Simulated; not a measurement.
HfS2 (CdI2 type): measured values beside static-lattice DFT from the program (plane waves, PAW), each functional on its own relaxed cell.

Basis and source of the measured values:
- a, c: temperature not stated; as given in Torbjörn Björkman, The Journal of Chemical Physics (2014), arXiv:1406.2436
- gap: fundamental, indirect; temperature not stated; as given in Miłosz Rybak, Tomasz Woźniak, Magdalena Birowska et al., Nanomaterials (2022), arXiv:2210.12074
- C33: temperature not stated; as given in T Björkman, A Gulans, A V Krasheninnikov et al., Journal of Physics Condensed Matter (2012), arXiv:1206.3542

| quantity | measured | LDA | PBE | PBE+D3(BJ) |
|---|---|---|---|---|
| a (Å) | 3.635 | 3.557 | (withheld) | 3.606 |
| c (Å) | 5.830 | 5.680 | (withheld) | 5.768 |
| gap (eV) | 1.80 | 0.58 | (withheld) | 0.85 |
| C33 (GPa) | 39.4 | 44.9 | – | 43.1 |

Question: Some entries are withheld; supply them.

Answer: 
- a (Å), PBE: 3.652
- c (Å), PBE: 6.863
- gap (eV), PBE: 1.25

PBE's c is over 15 % too long because PBE lacks the dispersion attraction that holds the layers together; the phase is the same.

Where the basis is not the static lattice, differences also hold thermal and zero-point effects, which the calculations leave out.

Relaxed far from the usual cell of the phase: HfS2, CdI2 type with PBE. Weakly bound layers, chains or molecules computed without a dispersion correction, so cells and soft constants are ill determined: HfS2, CdI2 type with PBE. All cells were relaxed under the symmetry of their starts (and spin orders); stability against distortions was not tested throughout. Rows with no word on spin ran without spin polarisation. Spin–orbit coupling is left out wherever it is not named.

Potentials: the later of the program's two PAW sets.

The program is a plane-wave DFT code.
